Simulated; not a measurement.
System: chalcopyrite ZnSiP2. Method: r²SCAN (PAW).

Numerical settings: plane-wave cutoff 500 eV, 8×8×8 k mesh, gaussian smearing 0.02 eV, scalar-relativistic PAW data made under PBE.

Cell (relaxed at this level):

```cif
data_P4Si2Zn2
_chemical_formula_sum 'Zn2 Si2 P4'
_space_group_name_H-M_alt 'P 1'
_space_group_IT_number 1
_cell_length_a 6.46929
_cell_length_b 6.46929
_cell_length_c 6.46929
_cell_angle_alpha 130.889
_cell_angle_beta 130.889
_cell_angle_gamma 71.989
loop_
_space_group_symop_operation_xyz
  'x, y, z'
loop_
_atom_site_label
_atom_site_type_symbol
_atom_site_fract_x
_atom_site_fract_y
_atom_site_fract_z
_atom_site_occupancy
Zn1 Zn 0.00000 0.00000 0.00000 1
Zn2 Zn 0.75000 0.25000 0.50000 1
Si1 Si 0.50000 0.50000 0.00000 1
Si2 Si 0.25000 0.75000 0.50000 1
P1 P 0.87500 0.85818 0.48318 1
P2 P 0.14182 0.62500 0.01682 1
P3 P 0.37500 0.39182 0.51682 1
P4 P 0.60818 0.12500 0.98318 1
```

### Question
What does this level give for the band gap?

### Answer

- band gap: 1.56 eV (on the SCF k mesh)

Measured, for comparison: band gap 2.1 eV (temperature not stated, not corrected to a static lattice, single crystal, optical, our sources range from 2.07 to 2.30; as tabulated in Martinez et al. (2015), arXiv:1506.05371). Computed (rounded) less measured: band gap -0.54 eV (-0.51 eV to -0.74 eV over the range).

Static lattice: no zero-point or thermal effects.
